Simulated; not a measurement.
# C2H3FO2: single points with varied inputs, part 2 of 2

Gaussian basis; the settings change from run to run. Earlier steps stand in the parts before.

### 6 r2SCAN0/cc-pVTZ

Options: density fitting with def2-universal-jkfit, D3(BJ) dispersion, high accuracy.

Contents of in.yaml:

```yaml
crystal:
  periodic: [false, false, false]
  atoms:
    - {symbol: O, position_ang: [0.569658, 1.262114, 0.088765]}
    - {symbol: C, position_ang: [0.234679, -0.039208, 0.189305]}
    - {symbol: O, position_ang: [1.090496, -0.747596, 0.937242]}
    - {symbol: C, position_ang: [-0.844568, -0.579446, -0.367020]}
    - {symbol: F, position_ang: [-1.690720, 0.246585, -1.036572]}
    - {symbol: H, position_ang: [-0.066459, 1.695170, -0.493018]}
    - {symbol: H, position_ang: [1.932225, -0.278874, 0.949408]}
    - {symbol: H, position_ang: [-1.133211, -1.615845, -0.323912]}
basis:
  gaussian: {orbitals: cc-pVTZ, fitting: {mean_field: def2-universal-jkfit}}
hamiltonian: {xc: {name: r2SCAN0}, dispersion: d3bj}
accuracy: high
```

Run with:

```
$ dft run in.yaml --threads 2 --pin off --events-out ev --progress --plain --max-ram 4352MiB
```

The log of the run, cut to the lines that bear on the results:

```text
Warning: the engine holds no damping parameters fitted to this dispersion correction and functional, so the run takes those fitted to r2scan0 beside the three-body term, which d3bj leaves out (hamiltonian.dispersion, under Limitations)
Functional definition: r2SCAN0
  name "r2SCAN0"
  cite "Bursch, Neugebauer, Ehlert & Grimme, J. Chem. Phys. 156, 134105 (2022) doi:10.1063/5.0086040"
  cite "Furness, Kaplan, Ning, Perdew & Sun, J. Phys. Chem. Lett. 11, 8208 (2020) doi:10.1021/acs.jpclett.0c02405"
  cite "Furness, Kaplan, Ning, Perdew & Sun, J. Phys. Chem. Lett. 11, 9248 (2020) doi:10.1021/acs.jpclett.0c03077"
  parent r2scan
[...]
435 factors; integrals over basis functions are off by at most 9.1e-1 eV
[...]
mean field -8930.58786263 eV, -328.1930505819 hartree, gradient 2.0e-8 eV, S^2 0.000000; 0 other end points of the search recorded, 0 dependent functions left out
reference -8930.58786318 eV, -328.1930506022 hartree; 20, 20 occupied and 172, 172 virtual orbitals, 435 factors
Total energy: -8930.62321203 eV, -328.1943496481 hartree
```

Wall time 4.1 s (2 threads of INTEL XEON PLATINUM 8581C at 2.30GHz, shared host).

### 7 PBE/def2-TZVPP

Options: atoms shaken by 0.08 Å.

Contents of in.yaml:

```yaml
crystal:
  periodic: [false, false, false]
  atoms:
    - {symbol: O, position_ang: [0.506480, 1.336154, 0.177969]}
    - {symbol: C, position_ang: [0.271233, -0.048497, 0.240168]}
    - {symbol: O, position_ang: [1.071326, -0.643909, 0.959617]}
    - {symbol: C, position_ang: [-0.888525, -0.474900, -0.366495]}
    - {symbol: F, position_ang: [-1.633934, 0.190180, -1.054907]}
    - {symbol: H, position_ang: [-0.160942, 1.704719, -0.567111]}
    - {symbol: H, position_ang: [2.019416, -0.261431, 0.889731]}
    - {symbol: H, position_ang: [-1.135657, -1.685121, -0.362490]}
basis:
  gaussian: {orbitals: def2-TZVPP}
hamiltonian: {xc: {name: PBE}}
output: {forces: true}
```

Same command.

The log of the run, cut to the lines that bear on the results:

```text
Functional definition: PBE
  name "PBE"
  cite "Perdew, Burke & Ernzerhof, Phys. Rev. Lett. 77, 3865 (1996) doi:10.1103/PhysRevLett.77.3865"
  parent pbe
[...]
995 factors; their error is unknown
[...]
mean field -8925.67324370 eV, -328.0124416672 hartree, gradient 2.1e-5 eV, S^2 0.000000; 0 other end points of the search recorded, 0 dependent functions left out
[...]
reference -8925.67327602 eV, -328.0124428551 hartree; 20, 20 occupied and 177, 177 virtual orbitals, 995 factors
Total energy: -8925.67327602 eV, -328.0124428551 hartree
Atom 0 at     0.506480     1.336154     0.177969 Å, force    -1.617469     1.107294    -2.329966 eV/Å
Atom 1 at     0.271233    -0.048497     0.240168 Å, force    -5.738358     4.513530    -4.529297 eV/Å
Atom 2 at     1.071326    -0.643909     0.959617 Å, force     5.677612    -3.011264     3.796827 eV/Å
Atom 3 at    -0.888525    -0.474900    -0.366495 Å, force     5.788417    -9.104402     5.101586 eV/Å
Atom 4 at    -1.633934     0.190180    -1.054907 Å, force    -4.998586     5.192214    -4.387433 eV/Å
Atom 5 at    -0.160942     1.704719    -0.567111 Å, force     2.084826    -0.977785     2.275557 eV/Å
Atom 6 at     2.019416    -0.261431     0.889731 Å, force    -1.864126    -0.651143     0.001542 eV/Å
Atom 7 at    -1.135657    -1.685121    -0.362490 Å, force     0.667685     2.931556     0.071184 eV/Å
Dipole moment:     0.248744     0.068438    -0.128133 e Å
```

Run time: 1.4 s. Hardware: 2 threads of INTEL XEON PLATINUM 8581C at 2.30GHz, shared host.

Largest force 11.934 eV/Å, dipole 1.38 D.

### 8 B97/6-31G

Options: charge -1, multiplicity 2, coordinates scaled by 0.96, relativity set to scalar.

Contents of in.yaml:

```yaml
crystal:
  periodic: [false, false, false]
  atoms:
    - {symbol: O, position_ang: [0.546872, 1.211629, 0.085215]}
    - {symbol: C, position_ang: [0.225291, -0.037640, 0.181733]}
    - {symbol: O, position_ang: [1.046876, -0.717692, 0.899753]}
    - {symbol: C, position_ang: [-0.810785, -0.556268, -0.352339]}
    - {symbol: F, position_ang: [-1.623092, 0.236722, -0.995109]}
    - {symbol: H, position_ang: [-0.063801, 1.627363, -0.473298]}
    - {symbol: H, position_ang: [1.854936, -0.267719, 0.911431]}
    - {symbol: H, position_ang: [-1.087882, -1.551211, -0.310956]}
basis:
  gaussian: {orbitals: 6-31G}
total_charge: -1
magnetization: {spin_polarized: true, initial_magnetization: 1}
hamiltonian: {xc: {name: B97}, pseudopotentials: {relativity: scalar}}
output: {forces: true}
```

Same command.

The log of the run, cut to the lines that bear on the results:

```text
Functional definition: B97
  name "B97"
  cite "Becke, J. Chem. Phys. 107, 8554 (1997) doi:10.1063/1.475007"
[...]
      + integral(e_c_pw_opposite_spin*poly(b97_u_opposite, cos0, cos1, cos2))
575 factors; integrals over basis functions are off by at most 2.7e-4 eV
[...]
mean field -8926.81259739 eV, -328.0543121433 hartree, gradient 3.0e-5 eV, S^2 0.751022; 6 other end points of the search recorded, 0 dependent functions left out
[...]
reference -8926.81261793 eV, -328.0543128980 hartree; 21, 20 occupied and 30, 31 virtual orbitals, 575 factors
Total energy: -8926.81261793 eV, -328.0543128980 hartree
Relativity: scalar
Atom 0 at     0.546872     1.211629     0.085215 Å, force     4.464784     1.725801     2.842635 eV/Å
Atom 1 at     0.225291    -0.037640     0.181733 Å, force     0.713343     0.413269     2.313017 eV/Å
Atom 2 at     1.046876    -0.717692     0.899753 Å, force    -2.184224    -5.970929     2.222150 eV/Å
Atom 3 at    -0.810785    -0.556268    -0.352339 Å, force    -0.793318    -3.937512    -0.631532 eV/Å
Atom 4 at    -1.623092     0.236722    -0.995109 Å, force    -4.384409     3.139386    -3.203019 eV/Å
Atom 5 at    -0.063801     1.627363    -0.473298 Å, force    -3.611975     3.914911    -4.109002 eV/Å
Atom 6 at     1.854936    -0.267719     0.911431 Å, force     6.299208     2.621622     0.351772 eV/Å
Atom 7 at    -1.087882    -1.551211    -0.310956 Å, force    -0.503409    -1.906548     0.213979 eV/Å
Dipole moment:    -0.546639    -0.200862    -0.287665 e Å
```

Wall time 9 s (2 threads of INTEL XEON PLATINUM 8581C at 2.30GHz, shared host).

Largest force 6.832 eV/Å, ⟨S²⟩ 0.751.

### 9 revPBE0/STO-3G

This run has charge -1, multiplicity 2.

Contents of in.yaml:

```yaml
crystal:
  periodic: [false, false, false]
  atoms:
    - {symbol: O, position_ang: [0.569658, 1.262114, 0.088765]}
    - {symbol: C, position_ang: [0.234679, -0.039208, 0.189305]}
    - {symbol: O, position_ang: [1.090496, -0.747596, 0.937242]}
    - {symbol: C, position_ang: [-0.844568, -0.579446, -0.367020]}
    - {symbol: F, position_ang: [-1.690720, 0.246585, -1.036572]}
    - {symbol: H, position_ang: [-0.066459, 1.695170, -0.493018]}
    - {symbol: H, position_ang: [1.932225, -0.278874, 0.949408]}
    - {symbol: H, position_ang: [-1.133211, -1.615845, -0.323912]}
basis:
  gaussian: {orbitals: STO-3G}
total_charge: -1
magnetization: {spin_polarized: true, initial_magnetization: 1}
hamiltonian: {xc: {name: revPBE0}}
```

Same command.

The log of the run:

```text
Functional definition: revPBE0
  name "revPBE0"
  cite "Zhang & Yang, Phys. Rev. Lett. 80, 890 (1998) doi:10.1103/PhysRevLett.80.890"
  cite "Adamo & Barone, J. Chem. Phys. 110, 6158 (1999) doi:10.1063/1.478522"
  cite "Perdew, Burke & Ernzerhof, Phys. Rev. Lett. 77, 3865 (1996) doi:10.1103/PhysRevLett.77.3865"
  parameter a = 0.25
  parameter kappa = 1.245
  parameter beta = 0.06672455060314922
  exchange = (1 - a)*pbe_x(kappa = kappa, mu = beta*pi^2/3) + a*exact_x
  correlation = pbe_c(beta = beta)
406 factors; integrals over basis functions are off by at most 4.1e-5 eV
mean field evaluation 1: about -8797.9360 eV, gradient 8.9e0 eV
mean field evaluation 2: about -8798.3502 eV, gradient 5.0e0 eV
mean field evaluation 4: about -8798.4919 eV, gradient 2.1e-1 eV
mean field evaluation 8: about -8798.5194 eV, gradient 7.0e-3 eV
mean field -8798.51937291 eV, -323.3396231037 hartree, gradient 6.8e-5 eV, S^2 0.751467; 0 other end points of the search recorded, 0 dependent functions left out
reference -8798.51938904 eV, -323.3396236967 hartree; 21, 20 occupied and 7, 8 virtual orbitals, 406 factors
Total energy: -8798.51938904 eV, -323.3396236967 hartree
```

Run time: 0.45 s. Hardware: 2 threads of INTEL XEON PLATINUM 8581C at 2.30GHz, shared host.

⟨S²⟩ 0.751.

### 10 revPBE/def2-TZVP

Set apart from the defaults: atoms shaken by 0.03 Å, density fitting with def2-universal-jkfit, D3(BJ) dispersion.

Contents of in.yaml:

```yaml
crystal:
  periodic: [false, false, false]
  atoms:
    - {symbol: O, position_ang: [0.572745, 1.298944, 0.058501]}
    - {symbol: C, position_ang: [0.213859, -0.076513, 0.233237]}
    - {symbol: O, position_ang: [1.108559, -0.762564, 0.918564]}
    - {symbol: C, position_ang: [-0.866494, -0.585253, -0.401392]}
    - {symbol: F, position_ang: [-1.750055, 0.267826, -1.029441]}
    - {symbol: H, position_ang: [-0.057954, 1.720657, -0.513180]}
    - {symbol: H, position_ang: [1.926880, -0.263248, 0.939091]}
    - {symbol: H, position_ang: [-1.133959, -1.598676, -0.275444]}
basis:
  gaussian: {orbitals: def2-TZVP, fitting: {mean_field: def2-universal-jkfit}}
hamiltonian: {xc: {name: revPBE}, dispersion: d3bj}
output: {forces: true}
```

Same command.

The log of the run, cut to the lines that bear on the results:

```text
Functional definition: revPBE
  name "revPBE"
  cite "Zhang & Yang, Phys. Rev. Lett. 80, 890 (1998) doi:10.1103/PhysRevLett.80.890"
  cite "Perdew, Burke & Ernzerhof, Phys. Rev. Lett. 77, 3865 (1996) doi:10.1103/PhysRevLett.77.3865"
[...]
435 factors; integrals over basis functions are off by at most 1.6e0 eV
[...]
mean field -8933.63441987 eV, -328.3050094953 hartree, gradient 3.8e-5 eV, S^2 0.000000; 0 other end points of the search recorded, 0 dependent functions left out
[...]
reference -8933.63445797 eV, -328.3050108955 hartree; 20, 20 occupied and 153, 153 virtual orbitals, 435 factors
Total energy: -8933.95463565 eV, -328.3167772083 hartree
Atom 0 at     0.572745     1.298944     0.058501 Å, force     0.846837    -1.875170     1.409527 eV/Å
Atom 1 at     0.213859    -0.076513     0.233237 Å, force    -0.736736     2.700546    -2.033427 eV/Å
Atom 2 at     1.108559    -0.762564     0.918564 Å, force    -0.016719    -1.082150     0.800817 eV/Å
Atom 3 at    -0.866494    -0.585253    -0.401392 Å, force     0.719728     0.804825     0.684312 eV/Å
Atom 4 at    -1.750055     0.267826    -1.029441 Å, force     0.142310    -0.220932     0.081588 eV/Å
Atom 5 at    -0.057954     1.720657    -0.513180 Å, force    -0.952927     0.309128    -0.752901 eV/Å
Atom 6 at     1.926880    -0.263248     0.939091 Å, force     0.674777     0.442592    -0.015432 eV/Å
Atom 7 at    -1.133959    -1.598676    -0.275444 Å, force    -0.677270    -1.078839    -0.174485 eV/Å
Dipole moment:     0.262288     0.059661     0.016148 e Å
```

Run time: 1 s. Hardware: 2 threads of INTEL XEON PLATINUM 8581C at 2.30GHz, shared host.

Largest force 3.460 eV/Å, dipole 1.29 D.

### 11 All runs side by side

| level | charge | multiplicity | geometry | functions | energy (eV) | time |
| --- | --- | --- | --- | --- | --- | --- |
| HSE06/cc-pVDZ | 0 | 1 | relaxed, point charge | 85 | -8923.233 | 1 s |
| CAM-B3LYP/pcseg-2 | 0 | 1 | shaken | 192 | -8933.050 | 3.2 s |
| PBE0/def2-TZVP | 0 | 1 | relaxed | 173 | -8927.266 | 1.8 s |
| PBEsol/pcseg-2 | 0 | 1 | shaken | 192 | -8890.981 | 1.4 s |
| r2SCAN0/cc-pVTZ | 0 | 1 | relaxed | 192 | -8930.623 | 4.1 s |
| PBE/def2-TZVPP | 0 | 1 | shaken | 197 | -8925.673 | 1.4 s |
| B97/6-31G | -1 | 2 | scaled | 51 | -8926.813 | 9 s |
| revPBE0/STO-3G | -1 | 2 | relaxed | 28 | -8798.519 | 0.45 s |
| revPBE/def2-TZVP | 0 | 1 | shaken | 173 | -8933.955 | 1 s |

### 12 Outcome

This closing draws on all 2 parts.

| quantity | value |
| --- | --- |
| runs | 9 |
| quickest | revPBE0/STO-3G, 0.45 s |
| slowest | B97/6-31G, 9 s |
| spread of total energies, same state and geometry | 3.4 eV |

What this shows: Run time spans a factor of 20, from revPBE0/STO-3G to B97/6-31G. The jobs differ in tasks and options as well as level. Total energies at one charge and spin differ by 3 eV between levels, so only differences within one level mean anything. At the PBE0-D4/def2-TZVP geometry and in the same state, runs without warnings or point charges leave forces up to 0.00 eV/Å (PBE0/def2-TZVP), against 33.4 eV/Å where the atoms were moved.

Hardware for the timed runs behind this: 2 threads of Intel Xeon Platinum 8581C. The machines were shared, and the program was a development build.
